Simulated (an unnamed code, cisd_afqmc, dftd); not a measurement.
Species: C₂F₃N, charge 0, singlet. C2F3N (SMILES N#CC(F)(F)F).
B3LYP-D3(BJ)/def2-TZVP minimum from the unnamed code:
```
C
F 1 1.3355
F 1 1.3355 2 108.66
F 1 1.3355 2 108.66 3 118.06
C 1 1.4814 2 110.27 4 120.97
N 5 1.1466 2 147.20 1 -180.00
```
Charge 0, spin multiplicity 1.

Quantity: enthalpy of formation at 298 K (by atomisation, with harmonic B3LYP-D3(BJ) thermal terms and the atoms' measured values of the G2/97 table; no spin-orbit terms), in kcal/mol. Open shells are spin-unrestricted; no spin-orbit coupling. Cores are frozen in correlated methods. Rows without X2C or -DK are non-relativistic. AFQMC/CISD: phaseless, guided by CISD from CCSD amplitudes; bars are statistical, one sigma. Outlying blocks are dropped, and bars are widened where a walk drifts. Over all cases where full CI ran beside it in this data, AFQMC minus full CI had a median of +0.1 mEh and passed +0.4 mEh in a tenth of the cases. CBS(X,Y): correlation extrapolated as X^-3, Hartree-Fock from the larger set. A bracket is a step between two methods taken in the basis named. Functionals run without relativity, which enters their misses. Double hybrids freeze cores in their MP2 part. 'core' is core correlation in cc-pwCVTZ, 'X2C' scalar relativity in cc-pVTZ-DK, both at CCSD(T).

Measured: -118.4 kcal/mol, -495.4 kJ/mol (G2/97 table in ASE (Curtiss et al.)); atomic spin-orbit terms, which the calculations lack, would raise the computed values.

| level | program | enthalpy of formation at 298 K (kcal/mol) | error against that value |
|---|---|---|---|
| HF/cc-pVDZ | unnamed code | 137.3 | 255.7 |
| PBE-D4/def2-TZVPD | unnamed code + dftd4 | -161.5 | -43.1 |
| r2SCAN-D3(BJ)/def2-TZVPD | unnamed code + dftd3 | -121.6 | -3.2 |
| r2SCAN/def2-TZVPD | unnamed code | -121.1 | -2.7 |
| B3LYP/def2-TZVPD | unnamed code | -112.1 | 6.3 |
| CAM-B3LYP/def2-TZVPD | unnamed code | -120.6 | -2.2 |
| B2PLYP/def2-TZVPD | unnamed code | -114.9 | 3.5 |
| B2GP-PLYP/def2-TZVPD | unnamed code | -111.7 | 6.7 |
| MP2/CBS(cc-pVTZ,cc-pVQZ) | unnamed code | -156.8 | -38.4 |
| CCSD(T)/CBS(cc-pVTZ,cc-pVQZ) | unnamed code | -117.9 | 0.5 |
| CCSD(T)/CBS(cc-pVTZ,cc-pVQZ) + core + X2C | unnamed code | -119.8 | -1.4 |
| CCSDT(Q)/cc-pVDZ | unnamed code | -56.5 | 61.9 |
| AFQMC/CISD/cc-pVTZ | cisd_afqmc | -97.4 ± 0.3 | 21.0 |
| CCSD(T)/CBS(cc-pVTZ,cc-pVQZ) + [CCSDT(Q) - CCSD(T)]/cc-pVDZ + core + X2C | unnamed code | -121.2 | -2.8 |

The highest level (last row) lies 2.8 kcal/mol below the tabulated value, which was not checked at its source; the missing atomic spin-orbit terms account for part of that difference.
